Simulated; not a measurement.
# Rock-salt LiI: properties by level of theory

Reference values: bulk modulus 24 GPa (measured, 0 K, extrapolated to 0 K; as tabulated in Doll and Stoll (1998), arXiv:cond-mat/9801031); band gap 6.4 eV (measured, temperature not stated, not corrected to a static lattice, our sources range from 6.10 to 6.40; as tabulated in Aguado et al. (1998), arXiv:cond-mat/9809176).

| level (code) | lattice parameter a (Å) | bulk modulus (GPa) | band gap (eV) |
|---|---|---|---|
| LDA | ___ | 25.7 | 4.03 |
| PBE | 6.020 | ___ | 4.26 |
| PBEsol+SOC | 5.906 | ___ | 3.77 |
| r²SCAN | 6.019 | 20.8 | ___ |
| HSE06 | 5.985 | 20.6 | 5.28 |

Task: What belongs in the gaps?

Result: 
- LDA, lattice parameter a (Å): 5.805
- PBE, bulk modulus (GPa): 19.8
- PBEsol+SOC, bulk modulus (GPa): 22.4
- r²SCAN, band gap (eV): 5.00

Computed values are for a static lattice. Levels without +SOC have no spin–orbit coupling; where heavier elements are present it shifts gaps, mostly down, and can invert bands.  Band gaps are at the measured cell; lattice parameters and bulk moduli are from each level's own equation of state. Cutoffs and k meshes differ between the levels. The program's density-functional and Hartree–Fock values are scalar-relativistic unless marked +SOC, with PAW data made under PBE.

The program's density-functional and Hartree–Fock values are scalar-relativistic unless marked +SOC, with PAW data made under PBE.

The computed numbers hold no vibrational or temperature effects.
